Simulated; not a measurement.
# P2H3 (doublet): one geometry, many settings at a displaced geometry (v2)

Aim: run P2H3 (doublet) at one geometry under a spread of methods and options, and see what each costs and gives.

The runs use an electronic-structure code, Gaussian basis; the settings change from run to run.

25 further runs of the same task are left out: 11 that didn't finish, 14 set aside as unsound or not needed.

### Step 1. The geometry

The geometry is a PBE0/def2-TZVP stationary point (not a proven minimum) with its atoms shifted at random (size 0.100 Å).

5 atoms, charge 0, spin multiplicity 2.

Atoms are counted from 1 here; the program's logs count them from 0.

Bond lengths: P1–P2 2.177 Å, P1–H3 1.480 Å, P1–H4 1.494 Å, P2–H5 1.339 Å. Angles: P2–P1–H3 95.5°, P2–P1–H4 95.6°, H3–P1–H4 93.9°, P1–P2–H5 95.6°.

### Step 2. MRCISD+Q(9,7)/STO-3G

The input, in.yaml:

```yaml
crystal:
  periodic: [false, false, false]
  atoms:
    - {symbol: P, position_ang: [0.174843, 0.048293, 1.053820]}
    - {symbol: P, position_ang: [-0.127371, -0.074089, -1.098129]}
    - {symbol: H, position_ang: [-1.053950, 0.826515, 1.326036]}
    - {symbol: H, position_ang: [-0.465147, -1.264759, 1.365299]}
    - {symbol: H, position_ang: [0.060276, 1.230953, -1.329729]}
basis:
  gaussian: {orbitals: STO-3G}
magnetization: {spin_polarized: false, initial_magnetization: 1}
correlation: {method: fic_mrcisd_q, electrons: all, active_space: {window: {electrons: 9, orbitals: 7}, states: [{multiplicity: 2, weights: [1, 1, 0.5, 0.5]}], root: 3}}
```

Run with:

```console
$ dft run in.yaml --threads 1 --pin off --events-out ev --progress --plain --max-ram 2393MiB
```

Output (excerpt; [...] marks lines left out):

```text
Functional definition: HF
  name "HF"
  cite "Fock, Z. Phys. 61, 126 (1930) doi:10.1007/BF01340294"
  parent pbe
[...]
352 factors; integrals over basis functions are off by at most 2.8e-8 eV
[...]
mean field -18381.93428925 eV, -675.5236254075 hartree, gradient 3.3e-6 eV, S^2 0.750000; 0 other end points of the search recorded, 0 dependent functions left out
reference -18381.93428925 eV, -675.5236254075 hartree; 17, 16 occupied and 4, 5 virtual orbitals, 352 factors
state -18383.10703725 eV, -675.5667231014 hartree
state -18379.73378901 eV, -675.4427585152 hartree
state -18376.84352323 eV, -675.3365432068 hartree
state -18375.82859337 eV, -675.2992452225 hartree
contracted CI cycle   1: correlation 0.00000000 eV, 0.0000000000 hartree, residual 8.36e0 eV
contracted CI cycle   2: correlation -1.32301969 eV, -0.0486200768 hartree, residual 2.79e0 eV
contracted CI cycle   3: correlation -1.41066981 eV, -0.0518411595 hartree, residual 7.12e-1 eV
contracted CI cycle   4: correlation -1.41616978 eV, -0.0520432794 hartree, residual 1.62e-1 eV
contracted CI cycle   5: correlation -1.41653282 eV, -0.0520566210 hartree, residual 4.22e-2 eV
contracted CI cycle   6: correlation -1.41656005 eV, -0.0520576217 hartree, residual 1.36e-2 eV
contracted CI cycle   7: correlation -1.41656288 eV, -0.0520577258 hartree, residual 4.08e-3 eV
contracted CI cycle   8: correlation -1.41656313 eV, -0.0520577349 hartree, residual 1.17e-3 eV
[...]
contracted CI cycle   7: correlation -1.52223267 eV, -0.0559410189 hartree, residual 2.61e-2 eV
contracted CI cycle   8: correlation -1.52224762 eV, -0.0559415681 hartree, residual 1.10e-2 eV
contracted CI cycle   9: correlation -1.52224972 eV, -0.0559416455 hartree, residual 4.05e-3 eV
contracted CI cycle  10: correlation -1.52224997 eV, -0.0559416547 hartree, residual 1.31e-3 eV
state -18376.84352323 eV, -675.3365432068 hartree; corrected -18378.45559761 eV, -675.3957858474 hartree
contracted CI cycle   1: correlation 0.00000000 eV, 0.0000000000 hartree, residual 8.25e0 eV
contracted CI cycle   2: correlation -1.38415802 eV, -0.0508668690 hartree, residual 2.67e0 eV
contracted CI cycle   3: correlation -1.47756648 eV, -0.0542995664 hartree, residual 7.33e-1 eV
contracted CI cycle   4: correlation -1.48609808 eV, -0.0546130970 hartree, residual 2.51e-1 eV
contracted CI cycle   5: correlation -1.48800623 eV, -0.0546832204 hartree, residual 1.60e-1 eV
contracted CI cycle   6: correlation -1.48867461 eV, -0.0547077829 hartree, residual 7.92e-2 eV
contracted CI cycle   7: correlation -1.48881877 eV, -0.0547130807 hartree, residual 3.60e-2 eV
contracted CI cycle   8: correlation -1.48885490 eV, -0.0547144085 hartree, residual 1.99e-2 eV
contracted CI cycle   9: correlation -1.48886409 eV, -0.0547147463 hartree, residual 8.85e-3 eV
contracted CI cycle  10: correlation -1.48886547 eV, -0.0547147969 hartree, residual 2.97e-3 eV
contracted CI cycle  11: correlation -1.48886563 eV, -0.0547148027 hartree, residual 1.02e-3 eV
state -18375.82859337 eV, -675.2992452225 hartree; corrected -18377.39677247 eV, -675.3568747413 hartree
Total energy: -18377.39677247 eV, -675.3568747413 hartree
```

Wall time 19 s (1 thread of Intel Xeon at 2.50GHz, shared host).

From the report: 735 determinants; active occupations (of the averaged states) 1.98, 1.95, 1.82, 1.62, 1.38, 0.21, 0.04.

### Step 3. MRCISD+Q(relaxed)(7,6)/STO-3G

in.yaml, as its differences from that of step 2:

```diff
@@ -11,2 +11,4 @@
 magnetization: {spin_polarized: false, initial_magnetization: 1}
-correlation: {method: fic_mrcisd_q, electrons: all, active_space: {window: {electrons: 9, orbitals: 7}, states: [{multiplicity: 2, weights: [1, 1, 0.5, 0.5]}], root: 3}}
+correlation: {method: fic_mrcisd_q_relaxed, electrons: outside_noble_gas, active_space: {window: {electrons: 7, orbitals: 6}}}
+accuracy: high
+scf: {lower_state_search: light}
```

Same command.

Output (excerpt; [...] marks lines left out):

```text
Functional definition: HF
  name "HF"
  cite "Fock, Z. Phys. 61, 126 (1930) doi:10.1007/BF01340294"
  parent pbe
[...]
369 factors; integrals over basis functions are off by at most 3.1e-9 eV
[...]
mean field -18381.93428928 eV, -675.5236254083 hartree, gradient 2.7e-8 eV, S^2 0.750000; 0 other end points of the search recorded, 0 dependent functions left out
reference -18381.93428928 eV, -675.5236254083 hartree; 17, 16 occupied and 4, 5 virtual orbitals, 369 factors
state -18383.17862896 eV, -675.5693540482 hartree
contracted CI cycle   1: correlation -0.00000000 eV, -0.0000000000 hartree, residual 6.59e0 eV
contracted CI cycle   2: correlation -1.20759857 eV, -0.0443784291 hartree, residual 1.40e0 eV
contracted CI cycle   3: correlation -1.26940060 eV, -0.0466496117 hartree, residual 4.73e-1 eV
contracted CI cycle   4: correlation -1.27643123 eV, -0.0469079827 hartree, residual 2.00e-1 eV
[...]
contracted CI cycle   8: correlation -1.36028490 eV, -0.0499895479 hartree, residual 4.11e-3 eV
contracted CI cycle   9: correlation -1.36028539 eV, -0.0499895660 hartree, residual 1.82e-3 eV
contracted CI cycle  10: correlation -1.36028549 eV, -0.0499895696 hartree, residual 7.89e-4 eV
contracted CI cycle  11: correlation -1.36028550 eV, -0.0499895703 hartree, residual 3.18e-4 eV
contracted CI cycle  12: correlation -1.36028551 eV, -0.0499895704 hartree, residual 1.26e-4 eV
contracted CI cycle  13: correlation -1.36028551 eV, -0.0499895704 hartree, residual 5.28e-5 eV
contracted CI cycle  14: correlation -1.36028551 eV, -0.0499895704 hartree, residual 2.37e-5 eV
state -18383.09697711 eV, -675.5663533981 hartree; corrected -18384.51238498 eV, -675.6183686781 hartree
state -18383.11017271 eV, -675.5668383273 hartree; corrected -18384.51379468 eV, -675.6184204836 hartree
[...]
WARN: the results are in doubt because another end's mean lies 0.068 eV lower, and its corrected mean 0.003 eV higher
Total energy: -18384.51379468 eV, -675.6184204836 hartree
In doubt: another end's mean lies 0.068 eV lower, and its corrected mean 0.003 eV higher
```

It took 13 s on 1 thread of Intel Xeon at 2.50GHz, shared host.

From the report: 300 determinants; active occupations 2.00, 1.96, 1.96, 1.00, 0.04, 0.04. The program marks this result as in doubt; its last lines say why.

### Step 4. HF/def2-SVP

in.yaml, as its differences from that of step 3:

```diff
@@ -9,6 +9,7 @@
 basis:
-  gaussian: {orbitals: STO-3G}
-magnetization: {spin_polarized: false, initial_magnetization: 1}
-correlation: {method: fic_mrcisd_q_relaxed, electrons: outside_noble_gas, active_space: {window: {electrons: 7, orbitals: 6}}}
+  gaussian: {orbitals: def2-SVP}
+magnetization: {spin_polarized: true, initial_magnetization: 1}
+hamiltonian: {xc: hf}
 accuracy: high
 scf: {lower_state_search: light}
+output: {orbitals: {seedname: orbitals}}
```

The command is unchanged.

Output:

```text
Functional definition: HF
  name "HF"
  cite "Fock, Z. Phys. 61, 126 (1930) doi:10.1007/BF01340294"
  parent pbe
  exchange = exact_x
  correlation = 0
1030 factors; integrals over basis functions are off by at most 3.7e-9 eV
mean field evaluation 1: about -18583.5715 eV, gradient 8.6e0 eV
mean field evaluation 2: about -18583.5777 eV, gradient 8.6e0 eV
mean field evaluation 4: about -18584.6196 eV, gradient 1.4e0 eV
mean field evaluation 8: about -18584.6677 eV, gradient 7.1e-2 eV
mean field -18584.66750034 eV, -682.9739334973 hartree, gradient 2.6e-8 eV, S^2 0.764733; 0 other end points of the search recorded, 0 dependent functions left out
reference -18584.66750034 eV, -682.9739334973 hartree; 17, 16 occupied and 34, 35 virtual orbitals, 1030 factors
Total energy: -18584.66750034 eV, -682.9739334973 hartree
```

Run time: 3.2 s. Hardware: 1 thread of Intel Xeon at 2.50GHz, shared host.

From the report: ⟨S²⟩ of the determinant 0.765 (pure doublet: 0.75).

### Step 5. All runs side by side

 † marks a result that the program doubts.

```
                                              level         correlated  functions  energy (eV)   time
MRCISD+Q(9,7)/STO-3G (excited root 3 of an average)                all         21  -18377.3968   19 s
                    MRCISD+Q(relaxed)(7,6)/STO-3G †  outside noble gas         21  -18384.5138   13 s
                                        HF/def2-SVP                            51  -18584.6675  3.2 s
```

### Step 6. Summary of results

| quantity | value |
| --- | --- |
| runs | 3 |
| quickest | HF/def2-SVP, 3.2 s |
| slowest | MRCISD+Q(9,7)/STO-3G (excited root 3 of an average), 19 s |

**Reading.** Total energies in different bases, with other cores or another treatment of relativity can't be set against each other. MRCISD+Q(9,7)/STO-3G (excited root 3 of an average) took 6 times as long as HF/def2-SVP; the jobs differ in more than the method.
